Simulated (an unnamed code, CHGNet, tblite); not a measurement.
Wurtzite GaN: properties by level of theory

Reference values: lattice constant a 3.189 Å (measured, room temperature, no zero-point or thermal correction; as tabulated in Lucero et al. (2012), arXiv:1111.4515); lattice parameter c 5.185 Å (measured, room temperature, not corrected to a static lattice; as tabulated in Lucero et al. (2012), arXiv:1111.4515).

```tsv
level (code)	equilibrium lattice constant a (Å)	c axis length (Å)
GFN2-xTB (tblite)	3.128	5.158
CHGNet-r²SCAN (CHGNet)	3.197	5.162
PBEsol (unnamed code)	3.183	5.185
rVV10 (unnamed code)	3.233	5.276
```

Differences from the reference values (errors of the level alone only where the reference is corrected to a static lattice):

```tsv
level	lattice constant a (%)	lattice parameter c (%)
GFN2-xTB	-1.91	-0.52
CHGNet-r²SCAN	+0.25	-0.44
PBEsol	-0.19	0.00
rVV10	+1.38	+1.76
```

Nearest: lattice constant a, not ranked (reference at room or unstated temperature); lattice parameter c, not ranked (reference at room or unstated temperature).

Machine-learned potentials (CHGNet-r²SCAN) are trained on DFT data, which may include these solids.

Caveats: the method was fitted mainly to molecules (GFN2-xTB); the run uses a supercell at the zone centre in place of a k mesh (GFN2-xTB). The unnamed code's density-functional and Hartree–Fock values are scalar-relativistic unless marked +SOC, with PAW data made under PBE.

Differences are worked out from the printed values.

Computed values are for the static lattice.

The unnamed code is a first-principles code.
